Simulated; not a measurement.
Question: Rh (fcc (Cu type), Fm-3m) is relaxed with r²SCAN (plane waves, PAW). What lattice parameters of the conventional cell result?

Answer: a = 3.800 Å.

Measured, for comparison: a (Å) 3.794 [static lattice; 0 K; as given in Daniel Mejia-Rodriguez, S. B. Trickey, Physical review. B. (2018), arXiv:1807.09216] against 3.800. The calculation is for a static lattice.

The cell was relaxed with r²SCAN under the symmetry of its start. No spin polarisation was allowed.

Potentials: the earlier of the program's two PAW sets. The files were generated under PBE; for other functionals the program regenerates the frozen cores, and for LDA and PBEsol the local potential too.
